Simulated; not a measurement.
# AlSiH (singlet): the correlation ladder at scale of all distances = 2.431, 6-31G, part 2 of 3

Gaussian basis; 6-31G, core rule «outside noble gas», up to 10 orbitals frozen. Earlier steps stand in the parts before.

### Step 9. CCSDTQ on UHF

in.yaml reads:

```yaml
crystal:
  periodic: [false, false, false]
  atoms:
    - {symbol: Si, position_ang: [0.000000, -0.160470, 3.106113]}
    - {symbol: Al, position_ang: [0.000000, 0.034900, -3.324614]}
    - {symbol: H, position_ang: [0.000000, 3.537137, 2.447042]}
basis:
  gaussian: {orbitals: 6-31G}
magnetization: {spin_polarized: true, initial_magnetization: 0}
correlation: {method: ccsdtq, electrons: outside_noble_gas}
```

Run with:

```console
dft run in.yaml --threads 1 --pin off --events-out ev --progress --plain --max-ram 2393MiB
```

Standard output:

```text
Functional definition: HF
  name "HF"
  cite "Fock, Z. Phys. 61, 126 (1930) doi:10.1007/BF01340294"
  parent pbe
  exchange = exact_x
  correlation = 0
523 factors; integrals over basis functions are off by at most 9.8e-8 eV
mean field evaluation 1: about -14447.6529 eV, gradient 7.3e0 eV
mean field evaluation 2: about -14447.6531 eV, gradient 7.3e0 eV
mean field evaluation 4: about -14447.8951 eV, gradient 5.7e0 eV
mean field evaluation 8: about -14448.9529 eV, gradient 8.4e-1 eV
mean field evaluation 16: about -14449.0596 eV, gradient 6.2e-2 eV
mean field evaluation 32: about -14449.0603 eV, gradient 3.1e-3 eV
mean field evaluation 64: about -14453.6526 eV, gradient 1.8e-2 eV
mean field evaluation 96: about -14449.8577 eV, gradient 1.2e0 eV
mean field evaluation 128: about -14453.6459 eV, gradient 3.7e-3 eV
mean field evaluation 160: about -14454.1933 eV, gradient 2.6e-6 eV
mean field evaluation 192: about -14449.0603 eV, gradient 1.1e-2 eV
mean field evaluation 224: about -14454.1933 eV, gradient 7.6e-6 eV
mean field evaluation 256: about -14454.1818 eV, gradient 9.9e-2 eV
mean field evaluation 288: about -14454.1842 eV, gradient 1.3e-2 eV
mean field evaluation 320: about -14454.1933 eV, gradient 3.2e-3 eV
mean field evaluation 352: about -14454.1933 eV, gradient 3.1e-2 eV
mean field evaluation 384: about -14453.6226 eV, gradient 5.8e-1 eV
mean field evaluation 416: about -14454.1853 eV, gradient 1.8e-1 eV
mean field evaluation 448: about -14454.1657 eV, gradient 1.9e-2 eV
mean field evaluation 480: about -14453.6356 eV, gradient 1.1e-3 eV
mean field evaluation 512: about -14454.1821 eV, gradient 3.3e-3 eV
mean field evaluation 544: about -14454.1928 eV, gradient 5.7e-2 eV
mean field evaluation 576: about -14454.1753 eV, gradient 1.7e-2 eV
mean field evaluation 608: about -14454.1851 eV, gradient 6.8e-3 eV
mean field evaluation 640: about -14454.1821 eV, gradient 3.5e-3 eV
mean field evaluation 672: about -14454.1754 eV, gradient 1.4e-1 eV
mean field evaluation 704: about -14454.1744 eV, gradient 3.2e-4 eV
mean field evaluation 736: about -14454.1657 eV, gradient 1.5e-3 eV
mean field evaluation 768: about -14454.1715 eV, gradient 3.6e-2 eV
mean field evaluation 800: about -14453.6358 eV, gradient 4.5e-3 eV
mean field evaluation 832: about -14453.6316 eV, gradient 6.6e-2 eV
mean field evaluation 864: about -14453.5942 eV, gradient 8.8e-3 eV
mean field evaluation 896: about -14453.6574 eV, gradient 1.2e-2 eV
mean field evaluation 928: about -14453.6490 eV, gradient 1.8e-4 eV
mean field evaluation 960: about -14453.6351 eV, gradient 6.1e-3 eV
mean field evaluation 992: about -14453.6384 eV, gradient 6.9e-2 eV
mean field evaluation 1024: about -14453.6370 eV, gradient 1.8e-1 eV
mean field evaluation 1056: about -14453.6022 eV, gradient 1.7e-2 eV
mean field evaluation 1088: about -14453.6394 eV, gradient 6.7e-3 eV
mean field evaluation 1120: about -14453.5824 eV, gradient 5.1e-2 eV
mean field evaluation 1152: about -14453.5899 eV, gradient 1.9e-1 eV
mean field evaluation 1184: about -14452.5745 eV, gradient 1.8e-4 eV
mean field evaluation 1216: about -14452.5515 eV, gradient 1.4e-1 eV
mean field evaluation 1248: about -14454.1747 eV, gradient 3.2e-2 eV
mean field evaluation 1280: about -14454.0575 eV, gradient 2.3e0 eV
mean field evaluation 1312: about -14453.5186 eV, gradient 2.0e0 eV
mean field evaluation 1344: about -14453.5801 eV, gradient 1.7e-3 eV
mean field evaluation 1376: about -14453.5995 eV, gradient 2.5e-1 eV
mean field evaluation 1408: about -14453.6356 eV, gradient 7.7e-4 eV
mean field evaluation 1440: about -14453.6368 eV, gradient 6.4e-2 eV
mean field evaluation 1472: about -14453.6316 eV, gradient 8.6e-2 eV
mean field evaluation 1504: about -14453.6319 eV, gradient 2.3e-3 eV
mean field evaluation 1536: about -14454.1740 eV, gradient 1.5e-1 eV
mean field evaluation 1568: about -14454.1753 eV, gradient 1.0e-4 eV
mean field evaluation 1600: about -14454.1929 eV, gradient 7.9e-3 eV
mean field evaluation 1632: about -14454.1757 eV, gradient 5.9e-3 eV
mean field evaluation 1664: about -14453.6379 eV, gradient 3.7e-3 eV
mean field evaluation 1696: about -14454.1851 eV, gradient 6.3e-4 eV
mean field evaluation 1728: about -14454.1753 eV, gradient 5.2e-3 eV
mean field evaluation 1760: about -14454.1060 eV, gradient 1.7e0 eV
mean field evaluation 1792: about -14454.1756 eV, gradient 2.3e-2 eV
mean field evaluation 1824: about -14454.1660 eV, gradient 9.2e-3 eV
mean field evaluation 1856: about -14453.5962 eV, gradient 6.1e-1 eV
mean field evaluation 1888: about -14453.5807 eV, gradient 2.4e-1 eV
mean field evaluation 1920: about -14453.6490 eV, gradient 2.1e-3 eV
mean field evaluation 1952: about -14453.6377 eV, gradient 6.6e-3 eV
mean field evaluation 1984: about -14453.6458 eV, gradient 4.1e-3 eV
mean field evaluation 2016: about -14453.6361 eV, gradient 2.3e-1 eV
mean field evaluation 2048: about -14453.6209 eV, gradient 1.8e-1 eV
mean field evaluation 2080: about -14453.6356 eV, gradient 2.0e-2 eV
mean field evaluation 2112: about -14453.6184 eV, gradient 7.2e-1 eV
mean field evaluation 2144: about -14453.5795 eV, gradient 6.6e-1 eV
mean field evaluation 2176: about -14454.1821 eV, gradient 2.5e-6 eV
mean field evaluation 2208: about -14454.1753 eV, gradient 3.0e-4 eV
mean field evaluation 2240: about -14453.6219 eV, gradient 4.7e-4 eV
mean field -14454.19334912 eV, -531.1818081762 hartree, gradient 8.0e-9 eV, S^2 1.986016; 55 other end points of the search recorded, 0 dependent functions left out
determinant -14454.19334912 eV, -531.1818081762 hartree, with singles and doubles -14455.63646445 eV, -531.2348416862 hartree
determinant -14454.18512760 eV, -531.1815060407 hartree, with singles and doubles -14455.62650635 eV, -531.2344757328 hartree
determinant -14454.18212714 eV, -531.1813957758 hartree, with singles and doubles -14455.62344318 eV, -531.2343631634 hartree
determinant -14454.18211411 eV, -531.1813952971 hartree, with singles and doubles -14455.62341167 eV, -531.2343620054 hartree
determinant -14454.17573521 eV, -531.1811608766 hartree, with singles and doubles -14455.61822950 eV, -531.2341715642 hartree
determinant -14454.17572405 eV, -531.1811604666 hartree, with singles and doubles -14455.61820833 eV, -531.2341707862 hartree
determinant -14454.17529973 eV, -531.1811448733 hartree, with singles and doubles -14455.61037294 eV, -531.2338828410 hartree
determinant -14454.17525919 eV, -531.1811433833 hartree, with singles and doubles -14455.61547886 eV, -531.2340704799 hartree
determinant -14454.17443746 eV, -531.1811131854 hartree, with singles and doubles -14455.61516490 eV, -531.2340589424 hartree
determinant -14454.17094391 eV, -531.1809847996 hartree, with singles and doubles -14455.60693352 eV, -531.2337564445 hartree
determinant -14454.16556758 eV, -531.1807872231 hartree, with singles and doubles -14455.60146365 eV, -531.2335554306 hartree
determinant -14454.16556658 eV, -531.1807871866 hartree, with singles and doubles -14455.60147083 eV, -531.2335556944 hartree
determinant -14453.65741147 eV, -531.1621128307 hartree, with singles and doubles -14455.48893300 eV, -531.2294200053 hartree
determinant -14453.64899967 eV, -531.1618037026 hartree, with singles and doubles -14455.48008053 eV, -531.2290946833 hartree
determinant -14453.64586972 eV, -531.1616886793 hartree, with singles and doubles -14455.47684047 eV, -531.2289756132 hartree
determinant -14453.63966285 eV, -531.1614605809 hartree, with singles and doubles -14455.46962045 eV, -531.2287102823 hartree
determinant -14453.63832235 eV, -531.1614113184 hartree, with singles and doubles -14455.47052078 eV, -531.2287433690 hartree
determinant -14453.63747490 eV, -531.1613801752 hartree, with singles and doubles -14455.46923926 eV, -531.2286962739 hartree
determinant -14453.63564506 eV, -531.1613129297 hartree, with singles and doubles -14455.48552739 eV, -531.2292948516 hartree
determinant -14453.63561525 eV, -531.1613118342 hartree, with singles and doubles -14455.48549753 eV, -531.2292937543 hartree
determinant -14453.63192808 eV, -531.1611763332 hartree, with singles and doubles -14455.48092326 eV, -531.2291256528 hartree
determinant -14453.62585766 eV, -531.1609532494 hartree, with singles and doubles -14455.47717782 eV, -531.2289880106 hartree
determinant -14453.62190494 eV, -531.1608079897 hartree, with singles and doubles -14455.47399242 eV, -531.2288709491 hartree
determinant -14453.60125593 eV, -531.1600491525 hartree, with singles and doubles -14455.49664457 eV, -531.2297034005 hartree
determinant -14453.59365502 eV, -531.1597698243 hartree, with singles and doubles -14455.48346511 eV, -531.2292190640 hartree
determinant -14453.59079330 eV, -531.1596646582 hartree, with singles and doubles -14455.48029003 eV, -531.2291023821 hartree
determinant -14453.58224411 eV, -531.1593504812 hartree, with singles and doubles -14455.47291942 eV, -531.2288315172 hartree
determinant -14453.58210998 eV, -531.1593455518 hartree, with singles and doubles -14455.47255245 eV, -531.2288180314 hartree
determinant -14453.58009135 eV, -531.1592713685 hartree, with singles and doubles -14455.47277034 eV, -531.2288260387 hartree
determinant -14452.57452204 eV, -531.1223173782 hartree, with singles and doubles -14454.47953434 eV, -531.1923252887 hartree
determinant -14452.55023416 eV, -531.1214248151 hartree, with singles and doubles -14454.46741933 eV, -531.1918800705 hartree
determinant -14454.19334912 eV, -531.1818081762 hartree, with singles and doubles -14455.64594382 eV, -531.2351900466 hartree
determinant -14454.18512760 eV, -531.1815060407 hartree, with singles and doubles -14455.63667083 eV, -531.2348492707 hartree
determinant -14454.18212714 eV, -531.1813957758 hartree, with singles and doubles -14455.63346733 eV, -531.2347315441 hartree
determinant -14454.18211411 eV, -531.1813952971 hartree, with singles and doubles -14455.63342576 eV, -531.2347300164 hartree
determinant -14454.17573521 eV, -531.1811608766 hartree, with singles and doubles -14455.62831480 eV, -531.2345421922 hartree
determinant -14454.17572405 eV, -531.1811604666 hartree, with no singles and doubles
determinant -14454.17529973 eV, -531.1811448733 hartree, with no singles and doubles
determinant -14454.17525919 eV, -531.1811433833 hartree, with singles and doubles -14455.62571163 eV, -531.2344465273 hartree
determinant -14454.17443746 eV, -531.1811131854 hartree, with singles and doubles -14455.62519203 eV, -531.2344274326 hartree
determinant -14454.17094391 eV, -531.1809847996 hartree, with singles and doubles -14455.60710549 eV, -531.2337627643 hartree
determinant -14454.16556758 eV, -531.1807872231 hartree, with singles and doubles -14455.60232714 eV, -531.2335871634 hartree
determinant -14454.16556658 eV, -531.1807871866 hartree, with singles and doubles -14455.60232840 eV, -531.2335872094 hartree
determinant -14453.65741147 eV, -531.1621128307 hartree, with singles and doubles -14455.56012321 eV, -531.2320361975 hartree
determinant -14453.64899967 eV, -531.1618037026 hartree, with singles and doubles -14455.55018696 eV, -531.2316710469 hartree
determinant -14453.64586972 eV, -531.1616886793 hartree, with singles and doubles -14455.54692108 eV, -531.2315510280 hartree
determinant -14453.63966285 eV, -531.1614605809 hartree, with no singles and doubles
determinant -14453.63832235 eV, -531.1614113184 hartree, with singles and doubles -14455.53858590 eV, -531.2312447159 hartree
determinant -14453.63747490 eV, -531.1613801752 hartree, with singles and doubles -14455.53877754 eV, -531.2312517583 hartree
determinant -14453.63564506 eV, -531.1613129297 hartree, with singles and doubles -14455.52210237 eV, -531.2306389572 hartree
determinant -14453.63561525 eV, -531.1613118342 hartree, with singles and doubles -14455.52212735 eV, -531.2306398751 hartree
determinant -14453.63192808 eV, -531.1611763332 hartree, with singles and doubles -14455.51844897 eV, -531.2305046973 hartree
determinant -14453.62585766 eV, -531.1609532494 hartree, with no singles and doubles
determinant -14453.62190494 eV, -531.1608079897 hartree, with singles and doubles -14455.51013301 eV, -531.2301990916 hartree
determinant -14453.60125593 eV, -531.1600491525 hartree, with singles and doubles -14455.53285153 eV, -531.2310339818 hartree
determinant -14453.59365502 eV, -531.1597698243 hartree, with singles and doubles -14455.52312761 eV, -531.2306766342 hartree
determinant -14453.59079330 eV, -531.1596646582 hartree, with singles and doubles -14455.51990166 eV, -531.2305580826 hartree
determinant -14453.58224411 eV, -531.1593504812 hartree, with singles and doubles -14455.51250036 eV, -531.2302860899 hartree
determinant -14453.58210998 eV, -531.1593455518 hartree, with singles and doubles -14455.51277433 eV, -531.2302961583 hartree
determinant -14453.58009135 eV, -531.1592713685 hartree, with singles and doubles -14455.51244973 eV, -531.2302842293 hartree
determinant -14451.00444657 eV, -531.0646181687 hartree, with singles and doubles -14454.81891386 eV, -531.2047972561 hartree
determinant -14449.06028057 eV, -530.9931713863 hartree, with singles and doubles -14453.28195857 eV, -531.1483151909 hartree
10 core orbitals not correlated: weight in the atoms' cores, before any rotation towards them, 1.000 or more for the frozen orbitals, at most 0.000 for the correlated occupied ones
[... 1 line left out ...]
second order -0.86285383 eV of doubles, -0.00000000 eV of singles
[... 322 lines left out ...]
the amplitudes didn't converge, or were refused; trying again from the screening CCSD amplitudes
[... 341 lines left out ...]
Error: not converged in 300 cycles: update norm 2.710e-3, energy change -1.689e-7 eV, smallest ratio of the change in the update to the step in singles and doubles: 3.0e-3
```

It took 8.5 min on 1 thread of Arm Neoverse V1, shared host.

The run did not converge; it gives no energy for the table.

(Part 2 of 3 ends here.)
